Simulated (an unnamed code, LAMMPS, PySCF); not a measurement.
**Diamond: properties by level of theory**

Reference values: lattice constant a 3.553 Å (measured, static lattice: zero-point anharmonic expansion removed, our sources range from 3.543 to 3.555; as tabulated in Mejia-Rodriguez and Trickey (2018), arXiv:1807.09216); bulk modulus 455 GPa (measured, 0 K value with the zero-point phonon effect removed; as tabulated in Mejia-Rodriguez and Trickey (2018), arXiv:1807.09216); cohesive energy 7.55 eV/atom (measured, static lattice: zero-point vibration energy added; as tabulated in Mejia-Rodriguez and Trickey (2018), arXiv:1807.09216).

| level (code) | lattice parameter a (Å) | bulk modulus B0 (GPa) | cohesive energy (eV/atom) |
|---|---|---|---|
| COMB comb3 (LAMMPS) | 3.547 | 472 | 7.33 |
| LCBOP C.lcbop (LAMMPS) | 3.565 | 439 | 7.35 |
| HSE06 (unnamed code) | 3.546 | 470 | 7.64 |
| CCSD (PySCF) | 3.542 | 462 | 7.53 |

Differences from the reference values (errors of the level alone only where the reference is corrected to a static lattice):

```csv
level,lattice constant a (%),bulk modulus (%),cohesive energy (eV/atom)
COMB comb3,-0.17,+3.7,-0.22
LCBOP C.lcbop,+0.34,-3.5,-0.20
HSE06,-0.20,+3.3,+0.09
CCSD,-0.31,+1.5,-0.02
```

Nearest: lattice constant a, not told apart by this reference; bulk modulus and cohesive energy, HSE06 and CCSD not told apart, as the CCSD values carry a numerical uncertainty (k mesh, basis, local threshold) of at least 0.02 Å, 3 % and 0.12 eV/atom. Empirical potentials aren't ranked on values they can be fitted to.

Empirical potentials (COMB comb3, LCBOP C.lcbop) are fitted to chosen data: where that held the value shown, agreement is built in, and what lay outside the fit can be far off.

The unnamed code's density-functional and Hartree–Fock values are scalar-relativistic unless marked +SOC, with PAW data made under PBE.

Differences are worked out from the printed values.

Static lattice: no zero-point or thermal effects.

The unnamed code is an electronic-structure program.
